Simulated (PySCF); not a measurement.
## Cohesive energy of rock-salt KCl: levels of theory against measurement

Reference value: 3.37 ± 0.007 eV/atom (measured, zero-point energy (Debye estimate) added; relative to neutral atoms; as tabulated in Doll and Stoll (1997), arXiv:cond-mat/9707218).

Q: Which of these levels lies farthest from the reference?
A) MP2 (PySCF)
B) Hartree–Fock (PySCF)
C) PBE (PySCF)

A: B, Hartree–Fock (PySCF)

| level (code) | value (eV/atom) | cell (Å³/atom) | error (eV/atom) |
|---|---|---|---|
| PBE (PySCF) | 3.13 ± 0.04 | 32.45 | -0.24 |
| Hartree–Fock (PySCF) | 2.64 ± 0.04 | 34.50 | -0.73 |
| MP2 (PySCF) | 3.51 ± 0.1 | 29.38 | +0.14 |

MP2 (+0.14 eV/atom) and PBE (-0.24 eV/atom) are both closer than Hartree–Fock, but the bar on MP2 leaves open which of the two is closest. Farthest off: Hartree–Fock (-0.73 eV/atom). Within 0.5 eV/atom: PBE, MP2. The lowest first-principles rung that does so: DFT without exact exchange (PBE).

A ± on a computed value is a rough bar: the spread of its extrapolation, a floor set from checks against published values, or a statistical error. Each level is taken at its own relaxed cell.

Differences are worked out from the printed values.
